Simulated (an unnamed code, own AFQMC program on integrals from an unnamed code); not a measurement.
# CH₃S (doublet): AFQMC on the coupled-cluster ladder at distance C1–S2 = 3.832 Å, cc-pVDZ, part 2 of 2

unnamed code, Gaussian basis, and an in-house AFQMC program on its integrals; all values are calculated; cc-pVDZ, frozen cores.

### 12 CCSD(T) on ROHF

File in.yaml:

```yaml
crystal:
  periodic: [false, false, false]
  atoms:
    - {symbol: C, position_ang: [-0.012786, -0.000002, 2.584752]}
    - {symbol: S, position_ang: [0.002353, 0.000001, -1.247218]}
    - {symbol: H, position_ang: [1.038004, 0.000004, 2.897723]}
    - {symbol: H, position_ang: [-0.480256, 0.898301, 2.989573]}
    - {symbol: H, position_ang: [-0.480247, -0.898310, 2.989572]}
basis:
  gaussian: {orbitals: cc-pVDZ}
magnetization: {spin_polarized: false, initial_magnetization: 1}
correlation: {method: ccsd_t, electrons: outside_noble_gas, hamiltonian_folder: ham}
```

Started as:

```bash
$ dft run in.yaml --threads 1 --pin off --events-out ev --progress --plain --max-ram 1382MiB
```

What it wrote, cut to the lines that bear on the results:

```text
Functional definition: HF
  name "HF"
  cite "Fock, Z. Phys. 61, 126 (1930) doi:10.1007/BF01340294"
  parent pbe
[...]
455 factors; integrals over basis functions are off by at most 1.1e-3 eV
[...]
mean field -11890.42167332 eV, -436.9649368774 hartree, gradient 2.3e-6 eV, S^2 0.750000; 13 other end points of the search recorded, 0 dependent functions left out
[...]
determinant -11890.42167332 eV, -436.9649368774 hartree, with singles and doubles -11898.07467395 eV, -437.2461794630 hartree
determinant -11890.33773856 eV, -436.9618523319 hartree, with singles and doubles -11898.01036879 eV, -437.2438162920 hartree
determinant -11890.33712873 eV, -436.9618299208 hartree, with singles and doubles -11898.00993378 eV, -437.2438003058 hartree
determinant -11888.75738905 eV, -436.9037755582 hartree, with singles and doubles -11898.15917254 eV, -437.2492847291 hartree
[...]
determinant -11888.04135060 eV, -436.8774616308 hartree, with singles and doubles -11898.67528120 eV, -437.2682513724 hartree
determinant -11888.04135060 eV, -436.8774616308 hartree, with singles and doubles -11899.57109114 eV, -437.3011717804 hartree
unrestricted determinant -11892.74154261 eV, -437.0501905010 hartree, S^2 1.7555
6 core orbitals not correlated: weight in the atoms' cores, before any rotation towards them, 1.000 or more for the frozen orbitals, at most 0.000 for the correlated occupied ones
reference -11888.75738905 eV, -436.9037755582 hartree; 7, 6 occupied and 34, 35 virtual orbitals, 455 factors
second order -8.16937421 eV of doubles, -0.07981618 eV of singles
cycle   1  -7.98157001 eV  change    -1.6e0 eV  update   1.5e-1
[...]
cycle  30  -10.80676950 eV  change    3.1e-6 eV  update   1.5e-6
perturbative correction -0.17355014 eV, -0.0063778499 hartree
WARN: these amplitudes may be one of several solutions (largest doubles amplitude 0.08, level shift 6.48 eV)
Total energy: -11899.73770868 eV, -437.3072948622 hartree
```

Run time: 42 s. Hardware: 1 thread of Arm Neoverse N1, shared host.

From the report: correlation -10.9803 eV; T1 0.258; largest double amplitude 0.08. The report flags that the cluster equations may have other roots.

This run also writes the integrals to the folder ham.

### 13 Phaseless AFQMC, CISD trial on ROHF

It reads the integrals that the CCSD(T) run on this determinant wrote.

Started as:

```bash
$ afqmc ham --method phaseless --trial cisd --walkers 60 --populations 1 --least-time 40 --time-step 0.005 --steps-per-block 50 --equilibration-blocks 40 --max-blocks 300 --target-error 0.00086 --factor-cut 1e-05 --start spin_pure --seed 387 --release-times 0.24,0.51,0.99,1.62,2.4 --release-step 0.03 --release-every 4 --taylor-order 6
```

What it wrote:

```text
orbitals 41  electrons 7 6  factors 294 of 455
reference energy -436.90377556 Eh
CCSD correlation -0.36292400 Eh in 25 cycles, weight of the determinant in the CISD state 0.5287
energy of the start -437.266700 Eh
 block  time / (1/Eh)  mean weight  energy / Eh
     1     0.250  0.9991  -437.258083
     2     0.500  0.9999  -437.259567
     3     0.750  1.0013  -437.264566
     4     1.000  1.0005  -437.280509
     5     1.250  0.9976  -437.282515
     6     1.500  0.9991  -437.275153
     7     1.750  1.0003  -437.280965
     8     2.000  1.0022  -437.280657
     9     2.250  0.9995  -437.287545
    10     2.500  1.0016  -437.280158
    17     4.250  1.0006  -437.298336
    25     6.250  1.0004  -437.323722
    33     8.250  0.9999  -437.289813
    41    10.250  0.9996  -437.296297
    49    12.250  1.0005  -437.296273
    57    14.250  1.0024  -437.338277
    65    16.250  0.9975  -437.322653
    73    18.250  0.9974  -437.282474
    81    20.250  0.9997  -437.285725
    89    22.250  1.0012  -437.285033
    97    24.250  0.9981  -437.274993
   105    26.250  0.9979  -437.288571
   113    28.250  0.9986  -437.280760
   121    30.250  0.9995  -437.279880
   129    32.250  1.0024  -437.280745
   137    34.250  1.0008  -437.276595
   145    36.250  0.9991  -437.285413
   153    38.250  0.9985  -437.297800
   161    40.250  1.0008  -437.278094
   169    42.250  1.0002  -437.295290
   177    44.250  0.9987  -437.300181
   185    46.250  0.9990  -437.281832
   193    48.250  1.0020  -437.281120
   201    50.250  1.0029  -437.300502
   209    52.250  0.9963  -437.286827
   217    54.250  1.0022  -437.297599
   225    56.250  1.0017  -437.293787
   233    58.250  1.0027  -437.279669
   241    60.250  0.9965  -437.300168
   249    62.250  0.9909  -437.286487
   257    64.250  1.0036  -437.285028
   265    66.250  0.9999  -437.271865
   273    68.250  0.9990  -437.273238
   281    70.250  0.9988  -437.287044
   289    72.250  1.0018  -437.294389
   297    74.250  1.0015  -437.299429
   305    76.250  0.9975  -437.287723
   313    78.250  1.0005  -437.288139
   321    80.250  0.9991  -437.276758
   329    82.250  0.9991  -437.301822
   337    84.250  0.9991  -437.321008
blocks merged  error / Eh  count
     1  0.000869  300
     2  0.001081  150
     4  0.001263  75
     8  0.001472  37
    16  0.001968  18
    32  0.002145  9
released: time / (1/Eh)  energy / Eh  error  mean overlap
  0.24  -437.292390  0.002575  1.0027
  0.51  -437.294401  0.001939  0.9994
  0.99  -437.293942  0.002486  1.0038
  1.62  -437.293798  0.002677  1.0187
  2.40  -437.294660  0.003029  1.0401
energy -437.289503 +/- 0.001968 Eh
```

Energy -11899.2536 ± 0.0535 eV. The run doesn't count as converged. Caveats: constraint bias not in the error; error not settled; error above the target; amplitudes from another CCSD root; other roots.

### 14 Phaseless AFQMC, single-determinant trial on ROHF

It reads the integrals that the CCSD(T) run on this determinant wrote.

Started as:

```bash
$ afqmc ham --method phaseless --trial hf --walkers 120 --populations 1 --least-time 40 --time-step 0.005 --steps-per-block 20 --equilibration-blocks 160 --max-blocks 600 --target-error 0.00258 --factor-cut 1e-05 --start spin_pure --seed 6092 --taylor-order 6
```

What it wrote:

```text
orbitals 41  electrons 7 6  factors 294 of 455
reference energy -436.90377556 Eh
CCSD correlation -0.36292400 Eh in 25 cycles, weight of the determinant in the CISD state 0.5287
energy of the start -436.903776 Eh
 block  time / (1/Eh)  mean weight  energy / Eh
     1     0.100  1.0008  -436.963585
     2     0.200  1.0008  -437.013330
     3     0.300  1.0020  -437.050177
     4     0.400  1.0008  -437.090282
     5     0.500  1.0014  -437.111235
     6     0.600  1.0017  -437.124488
     7     0.700  1.0026  -437.151785
     8     0.800  1.0007  -437.170794
     9     0.900  1.0012  -437.170752
    10     1.000  1.0004  -437.169710
    20     2.000  1.0005  -437.194722
    39     3.900  1.0012  -437.210760
    58     5.800  1.0003  -437.286564
    77     7.700  0.9962  -437.364980
    96     9.600  0.9986  -437.326430
   115    11.500  0.9986  -437.220531
   134    13.400  1.0000  -437.260805
   153    15.300  0.9953  -437.230393
   172    17.200  0.9997  -437.257619
   191    19.100  1.0007  -437.219125
   210    21.000  1.0007  -437.267683
   229    22.900  0.9974  -437.223543
   248    24.800  0.9988  -437.236525
   267    26.700  0.9989  -437.280621
   286    28.600  0.9991  -437.216647
   305    30.500  0.9977  -437.302834
   324    32.400  0.9970  -437.261503
   343    34.300  0.9999  -437.234372
   362    36.200  0.9993  -437.241072
   381    38.100  1.0002  -437.259916
   400    40.000  0.9971  -437.264675
   419    41.900  1.0007  -437.230833
   438    43.800  1.0004  -437.216129
   457    45.700  1.0027  -437.249735
   476    47.600  1.0017  -437.258184
   495    49.500  1.0018  -437.232391
   514    51.400  0.9967  -437.307489
   533    53.300  1.0009  -437.286820
   552    55.200  1.0020  -437.321287
   571    57.100  0.9993  -437.247967
   590    59.000  1.0018  -437.217932
   609    60.900  0.9996  -437.226191
   628    62.800  0.9995  -437.306094
   647    64.700  0.9964  -437.216872
   666    66.600  0.9971  -437.250718
   685    68.500  0.9978  -437.216830
   704    70.400  0.9996  -437.238045
   723    72.300  0.9983  -437.204136
   742    74.200  0.9987  -437.202050
blocks merged  error / Eh  count
     1  0.001248  600
     2  0.001639  300
     4  0.002160  150
     8  0.002801  75
    16  0.003634  37
    32  0.004071  18
    64  0.005407  9
energy -437.243541 +/- 0.004071 Eh
```

Energy -11898.0029 ± 0.1108 eV. Caveats: constraint bias not in the error; error above the target; amplitudes from another CCSD root; other roots. The error still grows with block length (0.0989 to 0.1471 eV), so the bar may be too small.

### 15 AFQMC on the ladder

On the UHF determinant, counted from CCSDT(Q) (a yardstick, not exact):

```
                                                             level  energy (eV)  from CCSDT(Q) (kcal/mol)  statistical error (kcal/mol)
                                                                HF  -11892.7415                   +161.91                                       
                                                               MP2  -11898.4949                    +29.24                                       
                                                              CCSD  -11899.6237                     +3.20                                       
                                                           CCSD(T)  -11899.7305                     +0.74                                       
                                                          CCSDT(Q)  -11899.7627                      0.00                                       
               Phaseless AFQMC, CISD trial, step 0.005, 60 walkers  -11899.7682                     -0.13                          0.35
Phaseless AFQMC, single-determinant trial, step 0.005, 120 walkers  -11899.8660                     -2.38                          1.25
```

On the ROHF determinant, counted from CCSD(T) (a yardstick, not exact):

```
                                                             level  energy (eV)  from CCSD(T) (kcal/mol)  statistical error (kcal/mol)
                                                                HF  -11888.7574                  +253.21                                      
                                                               MP2  -11897.0066                   +62.98                                      
                                                              CCSD  -11899.5642                    +4.00                                      
                                                           CCSD(T)  -11899.7377                     0.00                                      
Phaseless AFQMC, single-determinant trial, step 0.005, 120 walkers  -11898.0029                   +40.01                          2.55
```

The functionals' totals stand on their own zeros and serve differences with other points: PBE -11910.249 eV; r2SCAN -11915.326 eV; PBE0 -11911.567 eV; B3LYP -11917.377 eV; wB97M-V -11915.158 eV; B2PLYP -11911.749 eV.

### 16 Results

What follows sums up all 2 parts.

| quantity | value |
| --- | --- |
| CCSD(T) on UHF from CCSDT(Q) | +0.74 kcal/mol |
| Phaseless AFQMC, CISD trial on UHF from CCSDT(Q) | -0.13 ± 0.35 kcal/mol |
| Phaseless AFQMC, single-determinant trial on UHF from CCSDT(Q) | -2.38 ± 1.25 kcal/mol |
| Phaseless AFQMC, single-determinant trial on ROHF from CCSD(T) | +40.01 ± 2.55 kcal/mol |

In words: On UHF the phaseless walk with the CISD trial lies -0.13 kcal/mol from CCSDT(Q), within three error bars. Error bars are statistical and leave out the constraint, the time step and what remains of the start.
